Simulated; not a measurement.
**Computed properties of In$_{2}$O$_{3}$**

In2O3:
```yaml
crystal:
  lattice:
    - [2.75636, 1.59138, 4.84469]
    - [-2.75636, 1.59138, 4.84469]
    - [0.00000, -3.18277, 4.84469]
  atoms:
    - { symbol: In, position: [0.14255, 0.14255, 0.14255] }
    - { symbol: In, position: [0.85745, 0.85745, 0.85745] }
    - { symbol: In, position: [0.35745, 0.35745, 0.35745] }
    - { symbol: In, position: [0.64255, 0.64255, 0.64255] }
    - { symbol: O, position: [0.54580, 0.25000, 0.95420] }
    - { symbol: O, position: [0.45420, 0.75000, 0.04580] }
    - { symbol: O, position: [0.95420, 0.54580, 0.25000] }
    - { symbol: O, position: [0.04580, 0.45420, 0.75000] }
    - { symbol: O, position: [0.25000, 0.95420, 0.54580] }
    - { symbol: O, position: [0.75000, 0.04580, 0.45420] }
```

Space group R-3c (No. 167), corundum; conventional cell a = b = 5.5127 Å, c = 14.5341 Å, α = β = 90.00°, γ = 120.00°.

Method: PBEsol (plane waves, PAW). Geometry: relaxed at this level of theory. Other levels are named where they apply.

Cell and energy:

```yaml
volume_per_atom: 12.75 Å³
density: 7.23 g/cm³
Formation energy from the elements (no fitted shifts): -1.58 eV/atom
```

Electronic structure:

```yaml
band_gap: 1.11 eV (indirect)
valence_band_maximum: off the standard path, at k = (0.021, 0.031, 0.323) in fractions of the reciprocal vectors
conduction_band_minimum: at Γ
smallest_direct_gap_on_the_standard_path: 1.16 eV
electron_effective_mass: 0.15 mₑ (isotropic)
Electron effective mass with spin–orbit coupling: 0.15 mₑ (isotropic)
HSE06 gap on the PBEsol cell: 2.73 eV
Gap with spin–orbit coupling: 1.11 eV
```

Mechanics:

```yaml
Bulk modulus (Birch–Murnaghan fit): 161 GPa
Pressure derivative B′: 4.0
Elastic constants (relaxed ions, GPa): C11 = 282, C12 = 151, C13 = 113, C14 = 7.3, C33 = 209, C44 = 60.6
mechanical_stability: stable (all eigenvalues of C positive)
hill_bulk_and_shear_moduli: 166 and 63.1 GPa
Young's modulus: 168 GPa
Poisson's ratio: 0.33
debye_temperature_from_the_elastic_constants: 422 K
```

Dielectric response:

```yaml
Electronic dielectric constant ε∞ (DFPT): 5.24 (xx = yy), 4.98 (zz)
Static dielectric constant ε0 (ions relaxed, cell fixed): 12.2 (xx = yy), 15.1 (zz)
Born charges (a third of the trace): In +3.36, O -2.24 e
```

Phonons:

```yaml
Highest zone-centre frequency (without LO–TO term): 589 cm⁻¹
zone_centre_stability: no imaginary mode at Γ
dynamical_stability_on_the_path: stable (no imaginary branch)
zero_point_energy: 58.5 meV/atom
Vibrational entropy at 300 K: 21.6 J/(K·mol of atoms)
```

Measured values beside these (the calculation is for a static lattice, so differences also hold thermal and zero-point effects unless the basis says static lattice):

| quantity | measured | PBEsol | basis and source |
|---|---|---|---|
| gap (eV) | 3.02 | 1.11 (1.11 with spin–orbit coupling); HSE06 2.73 | optical gap; temperature not stated; as given in Jiangang He, Cesare Franchini, Journal of Physics Condensed Matter (2017), arXiv:1706.08159 |

The workflow started from a Materials Project entry (that database holds measured and hypothetical structures alike); the Crystallography Open Database files this formula in space group No. 167, but the cells were not matched. It is not the phase usual at ambient conditions (space group No. 206). Symmetry was held in the PBEsol relaxation. The references are the lowest solids computed at this level, not always the standard phases (solids in place of the gases). Scalar-relativistic: spin–orbit coupling is off unless named, which matters more the heavier the elements.

Potentials: the earlier of the program's two PAW sets. The files were generated under PBE; for other functionals the program regenerates the frozen cores, and for LDA and PBEsol the local potential too.
